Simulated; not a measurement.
**P₂ (triplet): one geometry, many settings at distance P1–P2 = 2.302 Å**

What do other methods and options give for P₂ (triplet) at this geometry, and how long do they take?

The runs use an electronic-structure code, Gaussian basis; the settings change from run to run.

33 further runs of the same task are left out: 10 for a known fault of the program, 23 that didn't finish.

## Step 1: The geometry

The geometry derives from a PBE0/def2-TZVP stationary point (not a proven minimum). One bond is set to the value named and the two fragments are kept rigid.

2 atoms, charge 0, spin multiplicity 3.

Atoms are counted from 1 here; the program's logs count them from 0.

Bond lengths: P1–P2 2.302 Å.

## Step 2: NEVPT4(SD)(4,6)/6-31G

in.yaml reads:

```yaml
crystal:
  periodic: [false, false, false]
  atoms:
    - {symbol: P, position_ang: [0.000000, 0.000000, 0.000000]}
    - {symbol: P, position_ang: [0.000000, 0.000000, 2.302000]}
basis:
  gaussian: {orbitals: 6-31G}
magnetization: {spin_polarized: false, initial_magnetization: 2}
hamiltonian: {pseudopotentials: {relativity: scalar}}
correlation: {method: fic_nevpt4_sd, electrons: outside_noble_gas, active_space: {window: {electrons: 4, orbitals: 6}}}
```

Command:

```sh
> dft run in.yaml --threads 1 --pin off --events-out ev --progress --plain --max-ram 2393MiB
```

The program printed:

```text
Functional definition: HF
  name "HF"
  cite "Fock, Z. Phys. 61, 126 (1930) doi:10.1007/BF01340294"
  parent pbe
  exchange = exact_x
  correlation = 0
286 factors; integrals over basis functions are off by at most 2.0e-4 eV
mean field evaluation 1: about -18578.2332 eV, gradient 4.4e0 eV
mean field evaluation 2: about -18578.2369 eV, gradient 4.4e0 eV
mean field evaluation 4: about -18578.3747 eV, gradient 2.2e-1 eV
mean field evaluation 8: about -18578.3749 eV, gradient 2.7e-3 eV
mean field evaluation 16: about -18578.3749 eV, gradient 2.4e-6 eV
mean field evaluation 32: about -18579.1099 eV, gradient 4.7e-2 eV
mean field evaluation 64: about -18578.3749 eV, gradient 6.1e-7 eV
mean field evaluation 96: about -18578.3755 eV, gradient 3.8e-2 eV
mean field -18579.10993856 eV, -682.7696968689 hartree, gradient 2.7e-6 eV, S^2 2.000000; 11 other end points of the search recorded, 0 dependent functions left out
reference -18579.10993856 eV, -682.7696968689 hartree; 16, 14 occupied and 10, 12 virtual orbitals, 286 factors
state -18580.93002871 eV, -682.8365839485 hartree
state -18580.93002871 eV, -682.8365839485 hartree; corrected -18582.92104587 eV, -682.9097524796 hartree
Total energy: -18582.92104587 eV, -682.9097524796 hartree
Relativity: scalar
```

Run time: 2.3 s. Hardware: 1 thread of Arm Neoverse V1, shared host.

From the report: 117 determinants; active occupations 1.34, 1.34, 0.66, 0.66, 0.00, 0.00.

## Step 3: CISDT/6-31G

in.yaml reads:

```yaml
crystal:
  periodic: [false, false, false]
  atoms:
    - {symbol: P, position_ang: [0.000000, 0.000000, 0.000000]}
    - {symbol: P, position_ang: [0.000000, 0.000000, 2.302000]}
basis:
  gaussian: {orbitals: 6-31G}
magnetization: {spin_polarized: false, initial_magnetization: 2}
correlation: {active_space: {ras: {orbitals: [4, 2, 10], electrons: 10, max_holes: 3, max_particles: 3}, fixed_orbitals: true}}
```

Launched as before.

The program printed:

```text
Functional definition: HF
  name "HF"
  cite "Fock, Z. Phys. 61, 126 (1930) doi:10.1007/BF01340294"
  parent pbe
  exchange = exact_x
  correlation = 0
281 factors; integrals over basis functions are off by at most 1.3e-4 eV
mean field evaluation 1: about -18538.3701 eV, gradient 4.5e0 eV
mean field evaluation 2: about -18538.3738 eV, gradient 4.5e0 eV
mean field evaluation 4: about -18538.5124 eV, gradient 2.2e-1 eV
mean field evaluation 8: about -18538.5126 eV, gradient 2.7e-3 eV
mean field evaluation 16: about -18538.5126 eV, gradient 1.7e-6 eV
mean field evaluation 32: about -18539.2468 eV, gradient 4.6e-2 eV
mean field evaluation 64: about -18538.5126 eV, gradient 6.1e-7 eV
mean field evaluation 96: about -18538.5132 eV, gradient 3.8e-2 eV
mean field -18539.24679408 eV, -681.3047533297 hartree, gradient 2.4e-6 eV, S^2 2.000000; 11 other end points of the search recorded, 0 dependent functions left out
reference -18539.24679408 eV, -681.3047533297 hartree; 16, 14 occupied and 10, 12 virtual orbitals, 281 factors
state -18542.98256399 eV, -681.4420403416 hartree
Total energy: -18542.98256399 eV, -681.4420403416 hartree
```

Run time: 3.1 s. Hardware: 1 thread of Arm Neoverse V1, shared host.

From the report: 26,216 determinants.

## Step 4: CCSD(T)/cc-pVTZ-DK

in.yaml reads:

```yaml
crystal:
  periodic: [false, false, false]
  atoms:
    - {symbol: P, position_ang: [0.000000, 0.000000, 0.000000]}
    - {symbol: P, position_ang: [0.000000, 0.000000, 2.302000]}
basis:
  gaussian: {orbitals: cc-pVTZ-DK}
magnetization: {spin_polarized: false, initial_magnetization: 2}
hamiltonian: {xc: {name: r2SCAN}}
correlation: {method: ccsd_t, electrons: outside_noble_gas}
output: {forces: true}
```

Same command.

The program printed, shortened:

```text
Functional definition: r2SCAN
  name "r2SCAN"
  cite "Furness, Kaplan, Ning, Perdew & Sun, J. Phys. Chem. Lett. 11, 8208 (2020) doi:10.1021/acs.jpclett.0c02405"
  cite "Furness, Kaplan, Ning, Perdew & Sun, J. Phys. Chem. Lett. 11, 9248 (2020) doi:10.1021/acs.jpclett.0c03077"
  parent r2scan
[...]
395 factors; integrals over basis functions are off by at most 7.9e-4 eV
[...]
mean field -18618.02737409 eV, -684.1998862455 hartree, gradient 3.0e-6 eV, S^2 2.000000; 12 other end points of the search recorded, 0 dependent functions left out
[...]
unrestricted determinant -18587.34188156 eV, -683.0722151943 hartree, S^2 2.8435
10 core orbitals not correlated: weight in the atoms' cores, before any rotation towards them, 1.000 or more for the frozen orbitals, at most 0.000 for the correlated occupied ones
reference -18585.88778507 eV, -683.0187781343 hartree; 6, 4 occupied and 52, 54 virtual orbitals, 395 factors
second order -7.16376107 eV of doubles, -0.35080106 eV of singles
cycle   1  -7.48814717 eV  change    2.4e-2 eV  update   1.0e-1
[...]
cycle  16  -7.94706885 eV  change    3.7e-7 eV  update   2.2e-7
perturbative correction -0.63669668 eV, -0.0233981715 hartree
[...]
Total energy: -18594.47155061 eV, -683.3342256995 hartree
Relativity: scalar
Atom 0 at     0.000000     0.000000     0.000000 Å, force    -0.000000    -0.000000     2.236117 eV/Å
Atom 1 at     0.000000     0.000000     2.302000 Å, force     0.000000    -0.000000    -2.236117 eV/Å
Dipole moment:     0.000000     0.000000    -0.000000 e Å
```

Wall time 34 s (1 thread of Arm Neoverse V1, shared host); peak memory 0.26 GiB.

From the report: correlation -8.5838 eV; T1 0.020; largest double amplitude 0.22. The orbitals are Kohn-Sham ones, so correlation energy and T1 don't compare with those on Hartree-Fock orbitals.

## Step 5: All runs side by side

Where basis and cores are those of an earlier FCI/6-31G run (-18543.1799 eV), and the state is the same kind, the miss against it is given.

| level | correlated | functions | energy (eV) | from FCI (meV) | time |
| --- | --- | --- | --- | --- | --- |
| NEVPT4(SD)(4,6)/6-31G (relativity set) | outside noble gas | 26 | -18582.9210 |  | 2.3 s |
| CISDT/6-31G | outside noble gas | 26 | -18542.9826 | 197.4 | 3.1 s |
| CCSD(T)/cc-pVTZ-DK (on r2SCAN orbitals) | outside noble gas | 68 | -18594.4716 |  | 34 s |

## Step 6: Outcome

```
quantity                                          value
    runs                                              3
quickest  NEVPT4(SD)(4,6)/6-31G (relativity set), 2.3 s
 slowest  CCSD(T)/cc-pVTZ-DK (on r2SCAN orbitals), 34 s
```

What this shows: Total energies in different bases, with other cores or another treatment of relativity can't be set against each other. CCSD(T)/cc-pVTZ-DK (on r2SCAN orbitals) took 15 times as long as NEVPT4(SD)(4,6)/6-31G (relativity set); the jobs differ in more than the method.
